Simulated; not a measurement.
# C3H2S: Born-Oppenheimer dynamics

What does C3H2S do in its first 15 fs with a Nosé-Hoover thermostat, with the temperature set to 700 K?

Program: an electronic-structure code, Gaussian basis. Level of theory: BLYP/def2-SVP with D4 dispersion. These are calculated values, not measurements.

### 1 The relaxed structure

The structure was relaxed beforehand with PBE0-D4 in a triple-zeta def2 set.

SMILES `C=C=C=S`, 6 atoms, charge 0, spin multiplicity 1.

Atoms are counted from 1 here; the program's logs count them from 0.

Bond lengths: C1–C2 1.313 Å, C1–H5 1.088 Å, C1–H6 1.088 Å, C2–C3 1.268 Å, C3–S4 1.564 Å. Angles: C2–C1–H5 121.7°, C2–C1–H6 121.7°, H5–C1–H6 116.6°, C1–C2–C3 180.0°, C2–C3–S4 180.0°.

### 2 Dynamics

The input, in.yaml:

```yaml
crystal:
  periodic: [false, false, false]
  atoms:
    - {symbol: C, position_ang: [0.309120, 1.065940, 0.258193]}
    - {symbol: C, position_ang: [-0.036050, -0.164222, -0.045987]}
    - {symbol: C, position_ang: [-0.369271, -1.351574, -0.338932]}
    - {symbol: S, position_ang: [-0.780529, -2.816690, -0.700696]}
    - {symbol: H, position_ang: [0.128374, 1.482238, 1.247386]}
    - {symbol: H, position_ang: [0.790356, 1.720308, -0.466165]}
basis:
  gaussian: {orbitals: def2-SVP}
hamiltonian: {xc: {name: BLYP}, dispersion: d4}
md: {timestep: 0.5 fs, n_steps: 30, ensemble: nvt_nose_hoover, temperature: 700, initial_velocities: maxwell_boltzmann, seed: 709}
```

On the command line:

```console
dft run in.yaml --threads 2 --pin off --events-out ev --progress --plain --max-ram 4352MiB
```

Output:

```text
Functional definition: BLYP
  name "BLYP"
  cite "Becke, Phys. Rev. A 38, 3098 (1988) doi:10.1103/PhysRevA.38.3098"
  cite "Lee, Yang & Parr, Phys. Rev. B 37, 785 (1988) doi:10.1103/PhysRevB.37.785"
  parameter beta = 0.0042
  parameter a = 0.04918
  parameter b = 0.132
  parameter c = 0.2533
  parameter d = 0.349
  exchange = b88_x(beta = beta)
  correlation = lyp_c(a = a, b = b, c = c, d = d)
795 factors; their error is unknown
mean field evaluation 1: about -13951.2707 eV, gradient 7.9e1 eV
mean field evaluation 2: about -13850.7359 eV, gradient 2.0e2 eV
mean field evaluation 4: about -13961.2210 eV, gradient 5.6e1 eV
mean field evaluation 8: about -13969.6811 eV, gradient 3.2e-1 eV
mean field evaluation 16: about -13969.6423 eV, gradient 2.6e-5 eV
mean field -13969.64225606 eV, -513.3748839465 hartree, gradient 2.6e-5 eV, S^2 0.000000; 1 other end points of the search recorded, 0 dependent functions left out
the calculation of the forces begins
reference -13969.64249652 eV, -513.3748927834 hartree; 18, 18 occupied and 52, 52 virtual orbitals, 795 factors
md step     0: t =     0.00 fs  T =   700.0 K  F+E_penalty+E_count = -13969.89033482 eV  E_kin = 0.361928 eV  conserved = -13969.52840682 eV  (48 SCF iters)
these checks for a lower state are left out or cut short: starts, cluster_reference, orbital_swaps, neighbouring_geometries, increment
795 factors; their error is unknown
mean field -13969.63559321 eV, -513.3746390915 hartree, gradient 2.2e-5 eV, S^2 0.000000; 0 other end points of the search recorded, 0 dependent functions left out
the calculation of the forces begins
reference -13969.63583450 eV, -513.3746479586 hartree; 18, 18 occupied and 52, 52 virtual orbitals, 795 factors
md step     1: t =     0.50 fs  T =   687.5 K  F+E_penalty+E_count = -13969.88367629 eV  E_kin = 0.355477 eV  conserved = -13969.52819946 eV  (31 SCF iters, 3 dispersion substeps)
these checks for a lower state are left out or cut short: starts, cluster_reference, orbital_swaps, neighbouring_geometries, increment
795 factors; their error is unknown
mean field evaluation 32: about -13969.6197 eV, gradient 1.4e-1 eV
mean field -13969.61972809 eV, -513.3740560589 hartree, gradient 2.2e-5 eV, S^2 0.000000; 0 other end points of the search recorded, 0 dependent functions left out
the calculation of the forces begins
reference -13969.61997017 eV, -513.3740649553 hartree; 18, 18 occupied and 52, 52 virtual orbitals, 795 factors
md step     2: t =     1.00 fs  T =   657.2 K  F+E_penalty+E_count = -13969.86778776 eV  E_kin = 0.339816 eV  conserved = -13969.52797177 eV  (32 SCF iters, 3 dispersion substeps)
[... from here on, the SCF cycles and remarks between the steps are left out ...]
md step     3: t =     1.50 fs  T =   615.6 K  F+E_penalty+E_count = -13969.84609402 eV  E_kin = 0.318312 eV  conserved = -13969.52778428 eV  (32 SCF iters, 3 dispersion substeps)
md step     4: t =     2.00 fs  T =   568.3 K  F+E_penalty+E_count = -13969.82148603 eV  E_kin = 0.293834 eV  conserved = -13969.52765750 eV  (32 SCF iters, 3 dispersion substeps)
md step     5: t =     2.50 fs  T =   519.2 K  F+E_penalty+E_count = -13969.79598920 eV  E_kin = 0.268426 eV  conserved = -13969.52757328 eV  (32 SCF iters, 3 dispersion substeps)
md step     6: t =     3.00 fs  T =   471.0 K  F+E_penalty+E_count = -13969.77099664 eV  E_kin = 0.243516 eV  conserved = -13969.52749901 eV  (32 SCF iters, 3 dispersion substeps)
md step     7: t =     3.50 fs  T =   426.2 K  F+E_penalty+E_count = -13969.74773415 eV  E_kin = 0.220352 eV  conserved = -13969.52741214 eV  (32 SCF iters, 3 dispersion substeps)
md step     8: t =     4.00 fs  T =   387.4 K  F+E_penalty+E_count = -13969.72759149 eV  E_kin = 0.200324 eV  conserved = -13969.52731212 eV  (32 SCF iters, 3 dispersion substeps)
md step     9: t =     4.50 fs  T =   357.8 K  F+E_penalty+E_count = -13969.71213703 eV  E_kin = 0.184983 eV  conserved = -13969.52721614 eV  (33 SCF iters, 3 dispersion substeps)
md step    10: t =     5.00 fs  T =   340.0 K  F+E_penalty+E_count = -13969.70286310 eV  E_kin = 0.175798 eV  conserved = -13969.52714754 eV  (33 SCF iters, 3 dispersion substeps)
md step    11: t =     5.50 fs  T =   336.2 K  F+E_penalty+E_count = -13969.70082840 eV  E_kin = 0.173810 eV  conserved = -13969.52712532 eV  (32 SCF iters, 3 dispersion substeps)
md step    12: t =     6.00 fs  T =   346.8 K  F+E_penalty+E_count = -13969.70635679 eV  E_kin = 0.179335 eV  conserved = -13969.52715897 eV  (31 SCF iters, 3 dispersion substeps)
md step    13: t =     6.50 fs  T =   371.0 K  F+E_penalty+E_count = -13969.71887964 eV  E_kin = 0.191804 eV  conserved = -13969.52724785 eV  (32 SCF iters, 3 dispersion substeps)
md step    14: t =     7.00 fs  T =   405.7 K  F+E_penalty+E_count = -13969.73693837 eV  E_kin = 0.209771 eV  conserved = -13969.52738292 eV  (32 SCF iters, 3 dispersion substeps)
md step    15: t =     7.50 fs  T =   446.9 K  F+E_penalty+E_count = -13969.75832829 eV  E_kin = 0.231048 eV  conserved = -13969.52754808 eV  (31 SCF iters, 3 dispersion substeps)
md step    16: t =     8.00 fs  T =   489.3 K  F+E_penalty+E_count = -13969.78036205 eV  E_kin = 0.252970 eV  conserved = -13969.52772118 eV  (31 SCF iters, 3 dispersion substeps)
md step    17: t =     8.50 fs  T =   527.5 K  F+E_penalty+E_count = -13969.80023576 eV  E_kin = 0.272762 eV  conserved = -13969.52787456 eV  (31 SCF iters, 3 dispersion substeps)
md step    18: t =     9.00 fs  T =   557.0 K  F+E_penalty+E_count = -13969.81547743 eV  E_kin = 0.287979 eV  conserved = -13969.52797826 eV  (31 SCF iters, 3 dispersion substeps)
md step    19: t =     9.50 fs  T =   574.4 K  F+E_penalty+E_count = -13969.82442290 eV  E_kin = 0.296981 eV  conserved = -13969.52800682 eV  (32 SCF iters, 3 dispersion substeps)
md step    20: t =    10.00 fs  T =   578.9 K  F+E_penalty+E_count = -13969.82661003 eV  E_kin = 0.299317 eV  conserved = -13969.52794856 eV  (32 SCF iters, 3 dispersion substeps)
md step    21: t =    10.50 fs  T =   572.2 K  F+E_penalty+E_count = -13969.82293925 eV  E_kin = 0.295870 eV  conserved = -13969.52781679 eV  (32 SCF iters, 3 dispersion substeps)
md step    22: t =    11.00 fs  T =   558.3 K  F+E_penalty+E_count = -13969.81545329 eV  E_kin = 0.288643 eV  conserved = -13969.52765210 eV  (32 SCF iters, 3 dispersion substeps)
md step    23: t =    11.50 fs  T =   541.8 K  F+E_penalty+E_count = -13969.80670651 eV  E_kin = 0.280131 eV  conserved = -13969.52751066 eV  (32 SCF iters, 3 dispersion substeps)
md step    24: t =    12.00 fs  T =   527.0 K  F+E_penalty+E_count = -13969.79889548 eV  E_kin = 0.272482 eV  conserved = -13969.52744336 eV  (31 SCF iters, 3 dispersion substeps)
md step    25: t =    12.50 fs  T =   515.9 K  F+E_penalty+E_count = -13969.79308872 eV  E_kin = 0.266744 eV  conserved = -13969.52747057 eV  (31 SCF iters, 3 dispersion substeps)
md step    26: t =    13.00 fs  T =   507.8 K  F+E_penalty+E_count = -13969.78891485 eV  E_kin = 0.262565 eV  conserved = -13969.52757251 eV  (31 SCF iters, 3 dispersion substeps)
md step    27: t =    13.50 fs  T =   499.9 K  F+E_penalty+E_count = -13969.78485257 eV  E_kin = 0.258474 eV  conserved = -13969.52770062 eV  (31 SCF iters, 3 dispersion substeps)
md step    28: t =    14.00 fs  T =   488.5 K  F+E_penalty+E_count = -13969.77895874 eV  E_kin = 0.252580 eV  conserved = -13969.52780205 eV  (31 SCF iters, 3 dispersion substeps)
md step    29: t =    14.50 fs  T =   470.7 K  F+E_penalty+E_count = -13969.76967421 eV  E_kin = 0.243358 eV  conserved = -13969.52784167 eV  (43 SCF iters, 3 dispersion substeps)
these checks for a lower state are left out or cut short: starts, cluster_reference, orbital_swaps, neighbouring_geometries, increment
795 factors; their error is unknown
mean field evaluation 256: about -13969.5146 eV, gradient 2.6e-5 eV
mean field -13969.51456344 eV, -513.3701913294 hartree, gradient 2.6e-5 eV, S^2 0.000000; 0 other end points of the search recorded, 0 dependent functions left out
the calculation of the forces begins
reference -13969.51480554 eV, -513.3702002264 hartree; 18, 18 occupied and 52, 52 virtual orbitals, 795 factors
795 factors; their error is unknown
mean field -13969.51456344 eV, -513.3701913294 hartree, gradient 2.8e-5 eV, S^2 0.000000; 2 other end points of the search recorded, 0 dependent functions left out
the calculation of the forces begins
reference -13969.51480554 eV, -513.3702002264 hartree; 18, 18 occupied and 52, 52 virtual orbitals, 795 factors
md step    30: t =    15.00 fs  T =   445.2 K  F+E_penalty+E_count = -13969.75637574 eV  E_kin = 0.230192 eV  conserved = -13969.52781049 eV  (43 SCF iters, 3 dispersion substeps)
Total energy: -13969.75661784 eV, -513.3790866643 hartree
Atom 0 at     0.291988     1.135617     0.235736 Å, force    -0.082378     1.727776     0.247736 eV/Å
Atom 1 at     0.023456    -0.146580     0.045607 Å, force    -0.628217    -2.138071    -0.734361 eV/Å
Atom 2 at    -0.302484    -1.370578    -0.324309 Å, force     0.046108     0.720998     0.320888 eV/Å
Atom 3 at    -0.815563    -2.856162    -0.727226 Å, force     0.529665     1.259221     0.358409 eV/Å
Atom 4 at     0.069991     1.764469     1.138521 Å, force    -0.043226    -0.863329     0.213837 eV/Å
Atom 5 at     0.662267     1.879484    -0.511572 Å, force     0.178048    -0.706595    -0.406509 eV/Å
Dipole moment:     0.074256     0.370309     0.057598 e Å
```

Wall time 24 s (2 threads of Arm Neoverse V1, shared host).

### 3 Frames and traces

Every 2 steps, with energies from the start:

```
time (fs)  T (K)  potential (meV)  conserved (meV)  C2–C3 (Å)
      0.0    700              0.0             0.00      1.268
      1.0    657             22.5             0.43      1.257
      2.0    568             68.8             0.75      1.249
      3.0    471            119.3             0.91      1.244
      4.0    387            162.7             1.09      1.246
      5.0    340            187.5             1.26      1.252
      6.0    347            184.0             1.25      1.264
      7.0    406            153.4             1.02      1.278
      8.0    489            110.0             0.69      1.294
      9.0    557             74.9             0.43      1.310
     10.0    579             63.7             0.46      1.322
     11.0    558             74.9             0.75      1.331
     12.0    527             91.4             0.96      1.335
     13.0    508            101.4             0.83      1.335
     14.0    489            111.4             0.60      1.329
     15.0    445            134.0             0.60      1.320
```

Positions (Å) and forces (eV/Å) at 15.0 fs:

```xyz
6

C     0.292    1.136    0.236   -0.082    1.728    0.248
C     0.023   -0.147    0.046   -0.628   -2.138   -0.734
C    -0.302   -1.371   -0.324    0.046    0.721    0.321
S    -0.816   -2.856   -0.727    0.530    1.259    0.358
H     0.070    1.764    1.139   -0.043   -0.863    0.214
H     0.662    1.879   -0.512    0.178   -0.707   -0.407
```

### 4 What came out

```
                              quantity                          value
                                length             30 steps of 0.5 fs
     temperature, first and last frame                     700, 445 K
              temperature, second half  mean 519 K, from 445 to 579 K
                swing of the potential                        190 meV
largest change of the conserved energy                       1.28 meV
                        range of C2–C3               1.244 to 1.336 Å
```

What this shows: From 700 K at the start the temperature swings between 336 and 700 K: with 6 atoms it has no steady value yet; starting near a minimum, about half of the kinetic energy flows into the potential. The conserved energy moves by 1.28 meV, 0.7 % of the potential's swing, so the step is short enough for this stretch. C2–C3 swings most, by 0.09 Å; no bond breaks. A run of 15 fs gives no averages.
